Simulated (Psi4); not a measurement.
# HSE06/def2-SVPD run of CHCl2F (dichlorofluoromethane)

What is the vertical singlet–triplet gap of CHCl2F (dichlorofluoromethane) at HSE06/def2-SVPD? Input form: a Python script.

Program for the calculation: Psi4 1.11.

2 further runs of the same task are left out: 2 set aside as unsound or not needed.

**What was measured.**

NIST CCCBDB quotes, for the gas: dipole moment 1.29 D.

How close the calculation comes is told below.

### 1 The structure to begin with

The species is CHCl2F (5 atoms), meant as a singlet with charge 0. As SMILES, `FC(Cl)Cl`. Geometry: relaxed at PBE0-D4/def2-TZVP.

Bond lengths: F1–C2 1.340 Å, C2–Cl3 1.759 Å, C2–Cl4 1.759 Å, C2–H5 1.088 Å. Angles: F1–C2–Cl3 109.4°, F1–C2–Cl4 109.4°, Cl3–C2–Cl4 111.6°, F1–C2–H5 109.7°, Cl3–C2–H5 108.4°, Cl4–C2–H5 108.4°.

### 2 Energy and gradient at HSE06/def2-SVPD

calc.py reads:

```python
import psi4

psi4.set_memory(1600000000)
psi4.set_num_threads(1)
psi4.core.set_output_file('psi4.out', False)

mol = psi4.geometry("""
0 1
F
C 1 1.340442
Cl 2 1.759121 1 109.44472
Cl 2 1.759127 1 109.44475 3 122.53864
H 2 1.087692 1 109.65805 3 -118.72859
symmetry c1
""")

psi4.set_options({
    'basis': 'def2-SVPD',
    'puream': True,
    'e_convergence': 1e-09,
    'd_convergence': 1e-08,
    'scf_type': 'pk',
    'dft_radial_points': 99,
    'dft_spherical_points': 590,
})

result = psi4.gradient('hse06', molecule=mol)
print('gradient / Eh bohr^-1')
print(result.np.round(6))
```

Run with:

```console
$ python calc.py
```

psi4.out:

```text
[...]
  Running in c1 symmetry.
[...]
  Nuclear repulsion =  211.954273436099868
[...]
  Multiplicity = 1
[...]
  Nalpha       = 25
  Nbeta        = 25
[...]
    Number of basis functions: 105
[...]
   @RKS iter   1: -1058.13734492341018    2.98150e-02   2.85959e-03 DIIS/ADIIS
[...]
   @RKS iter  11: -1058.17318892676644   -1.59162e-12   1.87773e-09 DIIS
[...]
    Orbital Energies [Eh]
    ---------------------
    Doubly Occupied:
       1A   -101.712260     2A   -101.712205     3A    -24.819258
       4A    -10.434275     5A     -9.553817     6A     -9.553782
       7A     -7.293721     8A     -7.293706     9A     -7.283522
      10A     -7.283520    11A     -7.283337    12A     -7.283320
      13A     -1.276134    14A     -0.931604    15A     -0.863694
      16A     -0.688656    17A     -0.583546    18A     -0.544327
      19A     -0.538862    20A     -0.427807    21A     -0.422967
      22A     -0.364677    23A     -0.342595    24A     -0.338593
      25A     -0.326352
[...]
  @RKS Final Energy: -1058.17318892676644
   => Energetics <=
    Nuclear Repulsion Energy =            211.9542734360998679
    One-Electron Energy =               -1882.3933076074531527
    Two-Electron Energy =                 667.6828517251890389
    DFT Exchange-Correlation Energy =     -55.4170064806020477
    Empirical Dispersion Energy =           0.0000000000000000
    VV10 Nonlocal Energy =                  0.0000000000000000
    Total Energy =                      -1058.1731889267664428
[...]
 Multipole Moments:
 ------------------------------------------------------------------------------------
     Multipole            Electronic (a.u.)      Nuclear  (a.u.)        Total (a.u.)
 ------------------------------------------------------------------------------------
 L = 1.  Multiply by 2.5417464519 to convert [e a0] to [Debye]
 Dipole X            :          0.8694348           -1.2574498           -0.3880151
 Dipole Y            :         -0.4765666            0.6892668            0.2127003
 Dipole Z            :         -0.5852290            0.8210959            0.2358669
 Magnitude           :                                                    0.5014283
[...]
  -Total Gradient:
     Atom            X                  Y                   Z
    ------   -----------------  -----------------  -----------------
       1        0.000047013494    -0.000026671781     0.000232730534
       2       -0.002631108051     0.001443739208     0.003370321620
       3        0.000388943667     0.003610755869    -0.000905913676
       4       -0.002828766618    -0.002269252171    -0.000904816501
       5        0.005035613336    -0.002764983849    -0.001807645234
[...]
```

The script printed:

```text
gradient / Eh bohr^-1
[[ 4.700e-05 -2.700e-05  2.330e-04]
 [-2.631e-03  1.444e-03  3.370e-03]
 [ 3.890e-04  3.611e-03 -9.060e-04]
 [-2.829e-03 -2.269e-03 -9.050e-04]
 [ 5.036e-03 -2.765e-03 -1.808e-03]]
```

Run time: 25 s. Hardware: 1 thread of AMD EPYC 9R45 (Zen 5), shared host; peak memory 0.75 GiB.

### 3 The triplet: a single-point energy at UHSE06/def2-SVPD

job.py reads:

```python
import psi4

psi4.set_memory('1600 MB')
psi4.set_num_threads(1)
psi4.set_output_file('chcl2f.out', False)

m = psi4.geometry("""
0 3
F     -1.11607225     0.25038871     2.32511902
C      0.01209425     0.18783878     0.05801459
Cl     2.75881117    -1.67580913     0.23980625
Cl    -2.11724915    -0.99248416    -2.20549936
H      0.55671332     2.09079298    -0.49605311
units bohr
symmetry c1
""")

options = {'basis': 'def2-SVPD', 'reference': 'uks', 'puream': True, 'e_convergence': 1e-09, 'd_convergence': 1e-08, 'scf_type': 'pk', 'dft_radial_points': 99, 'dft_spherical_points': 590, 'maxiter': 200}
psi4.set_options(options)

e_tot = psi4.energy('hse06')
print(f'total energy {e_tot:.8f} hartree = {e_tot * 27.211386:.5f} eV')
for k, v in sorted(psi4.core.scalar_variables().items()):
    print(f'{k:45s} {v:18.10f}')
```

Run with:

```console
$ python job.py
```

chcl2f.out:

```text
[...]
  Running in c1 symmetry.
[...]
  Nuclear repulsion =  211.954260614538413
[...]
  Multiplicity = 3
[...]
  Nalpha       = 26
  Nbeta        = 24
[...]
    Number of basis functions: 105
[...]
   @UKS iter   1: -1057.87155852895557    2.95601e-01   3.38895e-03 DIIS/ADIIS
[...]
   @UKS iter  17: -1057.93200568129305    1.36424e-12   5.88209e-09 DIIS
[...]
   @S^2 Observed:                2.006514320E+00
[...]
    Orbital Energies [Eh]
    ---------------------
    Alpha Occupied:
       1A   -101.753463     2A   -101.753407     3A    -24.809854
       4A    -10.362104     5A     -9.591121     6A     -9.591088
       7A     -7.332584     8A     -7.332575     9A     -7.325683
      10A     -7.325672    11A     -7.318408    12A     -7.318398
      13A     -1.265805    14A     -0.954460    15A     -0.897526
      16A     -0.692637    17A     -0.571239    18A     -0.557084
      19A     -0.541935    20A     -0.441725    21A     -0.430271
      22A     -0.397296    23A     -0.385021    24A     -0.367097
      25A     -0.359026    26A     -0.093989
    Alpha Virtual:
[...]
  @UKS Final Energy: -1057.93200568129305
   => Energetics <=
    Nuclear Repulsion Energy =            211.9542606145384127
    One-Electron Energy =               -1881.5201532579067134
    Two-Electron Energy =                 667.0485285203411649
    DFT Exchange-Correlation Energy =     -55.4146415582659344
    Empirical Dispersion Energy =           0.0000000000000000
    VV10 Nonlocal Energy =                  0.0000000000000000
    Total Energy =                      -1057.9320056812930488
[...]
 Multipole Moments:
 ------------------------------------------------------------------------------------
     Multipole            Electronic (a.u.)      Nuclear  (a.u.)        Total (a.u.)
 ------------------------------------------------------------------------------------
 L = 1.  Multiply by 2.5417464519 to convert [e a0] to [Debye]
 Dipole X            :         -0.4021341            0.5410048            0.1388707
 Dipole Y            :         -0.9983239            1.4021284            0.4038045
 Dipole Z            :          0.5228625           -0.6868901           -0.1640277
 Magnitude           :                                                    0.4574366
[...]
```

Standard output:

```text
total energy -1057.93200568 hartree = -28787.79617 eV
CURRENT ENERGY                                  -1057.9320056813
CURRENT REFERENCE ENERGY                        -1057.9320056813
DD SOLVATION ENERGY                                 0.0000000000
DFT FUNCTIONAL TOTAL ENERGY                     -1057.9320056813
DFT TOTAL ENERGY                                -1057.9320056813
DFT VV10 ENERGY                                     0.0000000000
DFT XC ENERGY                                     -55.4146415583
GRID ELECTRONS ALPHA                               26.0000000750
GRID ELECTRONS BETA                                24.0000000773
GRID ELECTRONS TOTAL                               50.0000001523
NUCLEAR REPULSION ENERGY                          211.9542606145
ONE-ELECTRON ENERGY                             -1881.5201532579
PCM POLARIZATION ENERGY                             0.0000000000
PE ENERGY                                           0.0000000000
SCF ITERATION ENERGY                            -1057.9320056813
SCF ITERATIONS                                     17.0000000000
SCF TOTAL ENERGY                                -1057.9320056813
TWO-ELECTRON ENERGY                               667.0485285203
XC GRID RADIAL POINTS                              99.0000000000
XC GRID SPHERICAL POINTS                          590.0000000000
XC GRID TOTAL POINTS                           280664.0000000000
```

It took 36 s on 1 thread of AMD EPYC 9R45 (Zen 5), shared host; peak memory 0.75 GiB.

### 4 Summary of results

At HSE06/def2-SVPD:

```
                                        quantity           value
                           singlet: total energy  -1058.17319 Eh
                          singlet: dipole moment          1.27 D
                            singlet: HOMO energy        -8.88 eV
                            singlet: LUMO energy        -0.91 eV
                          singlet: HOMO–LUMO gap         7.97 eV
               singlet: largest force on an atom      0.310 eV/Å
                           triplet: total energy  -1057.93201 Eh
                          triplet: dipole moment          1.16 D
     triplet: HOMO energy (highest over α and β)        -2.56 eV
                                   triplet: ⟨S²⟩           2.007
vertical energy of the triplet above the singlet        6.563 eV
```

**Reading.** At this shape the triplet lies 6.56 eV (633 kJ/mol) above the singlet. The largest force (singlet) is 0.31 eV/Å: the shape isn't a stationary point for this species at this level. At HSE06/def2-SVPD: Experiment gives 1.29 D for the dipole moment (NIST CCCBDB), so the computed value is 0.02 D (1.2 %) too low.
